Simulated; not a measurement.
# C2H4Cl2O: a spread of methods and bases

Aim: run C2H4Cl2O under a spread of inputs, and see what each costs and gives.

Program: an electronic-structure code, Gaussian basis. Level of theory: the settings change from run to run. These are calculated values, not measurements.

## (1) The relaxed structure

An earlier PBE0-D4 in a triple-zeta def2 set relaxation fixed the geometry.

SMILES `COC(Cl)Cl`, 9 atoms, charge 0, spin multiplicity 1.

Atoms are counted from 1 here; the program's logs count them from 0.

Bond lengths: C1–O2 1.418 Å, C1–H6 1.096 Å, C1–H7 1.088 Å, C1–H8 1.093 Å, O2–C3 1.353 Å, C3–Cl4 1.757 Å, C3–Cl5 1.807 Å, C3–H9 1.092 Å. Angles: O2–C1–H6 110.8°, O2–C1–H7 106.2°, O2–C1–H8 110.8°, H6–C1–H7 109.6°, H6–C1–H8 109.5°, H7–C1–H8 109.9°, C1–O2–C3 114.0°, O2–C3–Cl4 108.4°, O2–C3–Cl5 112.3°, O2–C3–H9 113.3°, Cl4–C3–Cl5 109.8°, Cl4–C3–H9 108.1°, Cl5–C3–H9 104.8°.

## (2) r2SCANh/aug-pcseg-2

Options: charge +1, multiplicity 2, restricted open-shell orbitals, atoms shaken by 0.15 Å.

in.yaml reads:

```yaml
crystal:
  periodic: [false, false, false]
  atoms:
    - {symbol: C, position_ang: [0.379955, -1.017605, -0.607627]}
    - {symbol: O, position_ang: [0.239655, 0.247342, -0.460192]}
    - {symbol: C, position_ang: [-0.330639, 0.773816, 0.165285]}
    - {symbol: Cl, position_ang: [-1.090366, 2.470840, -0.445743]}
    - {symbol: Cl, position_ang: [0.242481, 1.056928, 1.582915]}
    - {symbol: H, position_ang: [-0.200105, -1.733567, -0.069235]}
    - {symbol: H, position_ang: [1.352911, -1.520071, -1.161090]}
    - {symbol: H, position_ang: [1.173595, -1.147197, 0.354521]}
    - {symbol: H, position_ang: [-1.205216, 0.400690, 0.295729]}
basis:
  gaussian: {orbitals: aug-pcseg-2}
total_charge: 1
magnetization: {spin_polarized: false, initial_magnetization: 1}
hamiltonian: {xc: {name: r2SCANh}}
```

Command:

```console
$ dft run in.yaml --threads 4 --pin off --events-out ev --progress --plain --max-ram 10444MiB
```

Log:

```text
Functional definition: r2SCANh
  name "r2SCANh"
  cite "Bursch, Neugebauer, Ehlert & Grimme, J. Chem. Phys. 156, 134105 (2022) doi:10.1063/5.0086040"
  cite "Furness, Kaplan, Ning, Perdew & Sun, J. Phys. Chem. Lett. 11, 8208 (2020) doi:10.1021/acs.jpclett.0c02405"
  cite "Furness, Kaplan, Ning, Perdew & Sun, J. Phys. Chem. Lett. 11, 9248 (2020) doi:10.1021/acs.jpclett.0c03077"
  parent r2scan
  parameter a = 0.1
  parameter k0 = 0.174
  parameter k1 = 0.065
  parameter a1 = 4.9479
  exchange = (1 - a)*r2scan_x(k0 = k0, k1 = k1, a1 = a1) + a*exact_x
  correlation = r2scan_c
1489 factors; their error is unknown
mean field evaluation 1: about -29186.9283 eV, gradient 1.1e2 eV
mean field evaluation 2: about -29077.6370 eV, gradient 2.2e2 eV
mean field evaluation 4: about -29208.2201 eV, gradient 2.9e1 eV
mean field evaluation 8: about -29209.8363 eV, gradient 4.8e0 eV
mean field evaluation 16: about -29209.9521 eV, gradient 4.2e-1 eV
mean field evaluation 32: about -29209.9523 eV, gradient 9.9e-5 eV
mean field evaluation 64: about -29209.8343 eV, gradient 1.2e0 eV
mean field evaluation 96: about -29209.9349 eV, gradient 2.3e-1 eV
mean field evaluation 128: about -29209.5371 eV, gradient 5.5e0 eV
mean field -29209.95228718 eV, -1073.4459473372 hartree, gradient 6.4e-6 eV, S^2 0.750000; 9 other end points of the search recorded, 0 dependent functions left out
reference -29209.95231270 eV, -1073.4459482751 hartree; 29, 28 occupied and 301, 302 virtual orbitals, 1489 factors
Total energy: -29209.95231270 eV, -1073.4459482751 hartree
```

Wall time 3.4 min (4 threads of Arm Neoverse V2, shared host); peak memory 2.3 GiB.

## (3) B3LYP/ANO-RCC-VTZP

This run has charge +1, multiplicity 2, restricted open-shell orbitals, D4 dispersion.

in.yaml reads:

```yaml
crystal:
  periodic: [false, false, false]
  atoms:
    - {symbol: C, position_ang: [0.479637, -1.098071, -0.361100]}
    - {symbol: O, position_ang: [0.338418, 0.278065, -0.672006]}
    - {symbol: C, position_ang: [-0.443694, 0.959874, 0.195585]}
    - {symbol: Cl, position_ang: [-0.821674, 2.523996, -0.510830]}
    - {symbol: Cl, position_ang: [0.353466, 1.188921, 1.801347]}
    - {symbol: H, position_ang: [-0.500488, -1.581284, -0.280114]}
    - {symbol: H, position_ang: [1.036603, -1.540108, -1.184159]}
    - {symbol: H, position_ang: [1.030361, -1.229977, 0.573697]}
    - {symbol: H, position_ang: [-1.384226, 0.452184, 0.420480]}
basis:
  gaussian: {orbitals: ANO-RCC-VTZP}
total_charge: 1
magnetization: {spin_polarized: false, initial_magnetization: 1}
hamiltonian: {xc: {name: B3LYP}, dispersion: d4}
output: {forces: true}
```

The command is unchanged.

Log:

```text
Functional definition: B3LYP
  name "B3LYP"
  cite "Stephens, Devlin, Chabalowski & Frisch, J. Phys. Chem. 98, 11623 (1994) doi:10.1021/j100096a001"
  cite "Becke, Phys. Rev. A 38, 3098 (1988) doi:10.1103/PhysRevA.38.3098"
  cite "Lee, Yang & Parr, Phys. Rev. B 37, 785 (1988) doi:10.1103/PhysRevB.37.785"
  cite "Vosko, Wilk & Nusair, Can. J. Phys. 58, 1200 (1980) doi:10.1139/p80-159"
  parameter a0 = 0.2
  parameter ax = 0.72
  parameter ac = 0.81
  exchange = (1 - a0 - ax)*slater_x + ax*b88_x + a0*exact_x
  correlation = (1 - ac)*vwn_rpa_c + ac*lyp_c
1552 factors; their error is unknown
mean field evaluation 1: about -29290.5779 eV, gradient 7.9e1 eV
mean field evaluation 2: about -29222.1100 eV, gradient 1.8e2 eV
mean field evaluation 4: about -29301.6726 eV, gradient 3.1e1 eV
mean field evaluation 8: about -29303.9153 eV, gradient 1.0e0 eV
mean field evaluation 16: about -29303.9765 eV, gradient 1.0e-2 eV
mean field evaluation 32: about -29303.9765 eV, gradient 3.1e-4 eV
mean field evaluation 64: about -29303.8663 eV, gradient 2.3e0 eV
mean field -29303.97649627 eV, -1076.9012732892 hartree, gradient 4.4e-6 eV, S^2 0.750000; 10 other end points of the search recorded, 0 dependent functions left out
the calculation of the forces begins
reference -29303.97678533 eV, -1076.9012839122 hartree; 29, 28 occupied and 185, 186 virtual orbitals, 1552 factors
Total energy: -29304.27463689 eV, -1076.9122297551 hartree
Relativity: scalar
Atom 0 at     0.479637    -1.098071    -0.361100 Å, force     0.370940    -1.323558    -0.553521 eV/Å
Atom 1 at     0.338418     0.278065    -0.672006 Å, force     0.222863     0.193245     0.467561 eV/Å
Atom 2 at    -0.443694     0.959874     0.195585 Å, force    -0.456415     0.704194     0.317581 eV/Å
Atom 3 at    -0.821674     2.523996    -0.510830 Å, force    -0.012700     0.046800     0.011944 eV/Å
Atom 4 at     0.353466     1.188921     1.801347 Å, force     0.000942     0.219376    -0.227608 eV/Å
Atom 5 at    -0.500488    -1.581284    -0.280114 Å, force    -0.015794     0.090289     0.042873 eV/Å
Atom 6 at     1.036603    -1.540108    -1.184159 Å, force    -0.045706     0.088443     0.083015 eV/Å
Atom 7 at     1.030361    -1.229977     0.573697 Å, force    -0.056230     0.048398    -0.109475 eV/Å
Atom 8 at    -1.384226     0.452184     0.420480 Å, force    -0.007900    -0.067187    -0.032370 eV/Å
Dipole moment:    -0.106697    -0.655409    -0.036605 e Å
```

It took 46 s on 4 threads of Arm Neoverse V2, shared host; peak memory 1.4 GiB.

Largest force 1.482 eV/Å.

## (4) B2GP-PLYP/def2-mTZVP

Options: unrestricted orbitals.

Changes to in.yaml since step 3:

```diff
@@ -13,6 +13,4 @@
 basis:
-  gaussian: {orbitals: ANO-RCC-VTZP}
-total_charge: 1
-magnetization: {spin_polarized: false, initial_magnetization: 1}
-hamiltonian: {xc: {name: B3LYP}, dispersion: d4}
-output: {forces: true}
+  gaussian: {orbitals: def2-mTZVP}
+magnetization: {spin_polarized: true, initial_magnetization: 0}
+hamiltonian: {xc: {name: B2GP-PLYP}}
```

Launched as before.

Log:

```text
Functional definition: B2GP-PLYP
  name "B2GP-PLYP"
  cite "Karton, Tarnopolsky, Lamère, Schatz & Martin, J. Phys. Chem. A 112, 12868 (2008) doi:10.1021/jp801805p"
  cite "Becke, Phys. Rev. A 38, 3098 (1988) doi:10.1103/PhysRevA.38.3098"
  cite "Lee, Yang & Parr, Phys. Rev. B 37, 785 (1988) doi:10.1103/PhysRevB.37.785"
  parameter a = 0.65
  parameter c = 0.36
  exchange = (1 - a)*b88_x + a*exact_x
  correlation = (1 - c)*lyp_c + c*(mp2_os + mp2_ss)
1077 factors; integrals over basis functions are off by at most 1.0e-3 eV
mean field evaluation 1: about -29206.1699 eV, gradient 2.3e1 eV
mean field evaluation 2: about -29206.2425 eV, gradient 2.3e1 eV
mean field evaluation 4: about -29208.3911 eV, gradient 2.7e0 eV
mean field evaluation 8: about -29208.4239 eV, gradient 6.1e-2 eV
mean field evaluation 16: about -29208.4239 eV, gradient 2.2e-5 eV
mean field -29208.42390985 eV, -1073.3897805063 hartree, gradient 5.9e-6 eV, S^2 0.000000; 0 other end points of the search recorded, 0 dependent functions left out
13 core orbitals not correlated: weight in the atoms' cores, before any rotation towards them, 1.000 or more for the frozen orbitals, at most 0.000 for the correlated occupied ones
reference -29208.42403812 eV, -1073.3897852200 hartree; 16, 16 occupied and 89, 89 virtual orbitals, 1077 factors
second order -23.92440619 eV of doubles, -0.00000000 eV of singles
Total energy: -29217.03682435 eV, -1073.7062992760 hartree
```

Run time: 2.6 s. Hardware: 4 threads of Arm Neoverse V2, shared host.

⟨S²⟩ 0.000.

## (5) PBE0-DH/6-31G

Changes to in.yaml since step 4:

```diff
@@ -13,4 +13,3 @@
 basis:
-  gaussian: {orbitals: def2-mTZVP}
-magnetization: {spin_polarized: true, initial_magnetization: 0}
-hamiltonian: {xc: {name: B2GP-PLYP}}
+  gaussian: {orbitals: 6-31G}
+hamiltonian: {xc: {name: PBE0-DH}}
```

The command is unchanged.

Log:

```text
Functional definition: PBE0-DH
  name "PBE0-DH"
  cite "Brémond & Adamo, J. Chem. Phys. 135, 024106 (2011) doi:10.1063/1.3604569"
  cite "Perdew, Burke & Ernzerhof, Phys. Rev. Lett. 77, 3865 (1996) doi:10.1103/PhysRevLett.77.3865"
  parameter a = 1/2
  parameter c = 1/8
  exchange = (1 - a)*pbe_x + a*exact_x
  correlation = (1 - c)*pbe_c + c*(mp2_os + mp2_ss)
738 factors; integrals over basis functions are off by at most 1.8e-4 eV
mean field evaluation 1: about -29207.2466 eV, gradient 2.9e1 eV
mean field evaluation 2: about -29207.6462 eV, gradient 2.9e1 eV
mean field evaluation 4: about -29209.5131 eV, gradient 2.4e0 eV
mean field evaluation 8: about -29209.5301 eV, gradient 2.4e-1 eV
mean field evaluation 16: about -29209.5302 eV, gradient 3.5e-5 eV
mean field -29209.53024911 eV, -1073.4304377242 hartree, gradient 3.5e-6 eV, S^2 0.000000; 0 other end points of the search recorded, 0 dependent functions left out
13 core orbitals not correlated: weight in the atoms' cores, before any rotation towards them, 1.000 or more for the frozen orbitals, at most 0.000 for the correlated occupied ones
reference -29209.53026111 eV, -1073.4304381652 hartree; 16, 16 occupied and 32, 32 virtual orbitals, 738 factors
second order -13.37732614 eV of doubles, -0.00000000 eV of singles
Total energy: -29211.20242688 eV, -1073.4918891237 hartree
```

Run time: 1 s. Hardware: 4 threads of Arm Neoverse V2, shared host.

## (6) B3LYP5/def2-TZVPD

Set apart from the defaults: the search for lower states set to light.

Changes to in.yaml since step 5:

```diff
@@ -13,3 +13,4 @@
 basis:
-  gaussian: {orbitals: 6-31G}
-hamiltonian: {xc: {name: PBE0-DH}}
+  gaussian: {orbitals: def2-TZVPD}
+hamiltonian: {xc: {name: B3LYP5}}
+scf: {lower_state_search: light}
```

The command is unchanged.

Log:

```text
Functional definition: B3LYP5
  name "B3LYP5"
  cite "Stephens, Devlin, Chabalowski & Frisch, J. Phys. Chem. 98, 11623 (1994) doi:10.1021/j100096a001"
  cite "Becke, Phys. Rev. A 38, 3098 (1988) doi:10.1103/PhysRevA.38.3098"
  cite "Lee, Yang & Parr, Phys. Rev. B 37, 785 (1988) doi:10.1103/PhysRevB.37.785"
  cite "Vosko, Wilk & Nusair, Can. J. Phys. 58, 1200 (1980) doi:10.1139/p80-159"
  parameter a0 = 0.2
  parameter ax = 0.72
  parameter ac = 0.81
  exchange = (1 - a0 - ax)*slater_x + ax*b88_x + a0*exact_x
  correlation = (1 - ac)*vwn5_c + ac*lyp_c
1328 factors; their error is unknown
mean field evaluation 1: about -29223.6764 eV, gradient 4.9e1 eV
mean field evaluation 2: about -29216.9854 eV, gradient 7.5e1 eV
mean field evaluation 4: about -29228.4565 eV, gradient 3.6e0 eV
mean field evaluation 8: about -29228.4844 eV, gradient 9.4e-2 eV
mean field evaluation 16: about -29228.5122 eV, gradient 8.3e-5 eV
mean field -29228.51222379 eV, -1074.1280124272 hartree, gradient 8.3e-5 eV, S^2 0.000000; 0 other end points of the search recorded, 0 dependent functions left out
reference -29228.51252306 eV, -1074.1280234253 hartree; 29, 29 occupied and 213, 213 virtual orbitals, 1328 factors
Total energy: -29228.51252306 eV, -1074.1280234253 hartree
```

Run time: 3.4 s. Hardware: 4 threads of Arm Neoverse V2, shared host; peak memory 0.52 GiB.

(Part 1 of 2 ends here.)
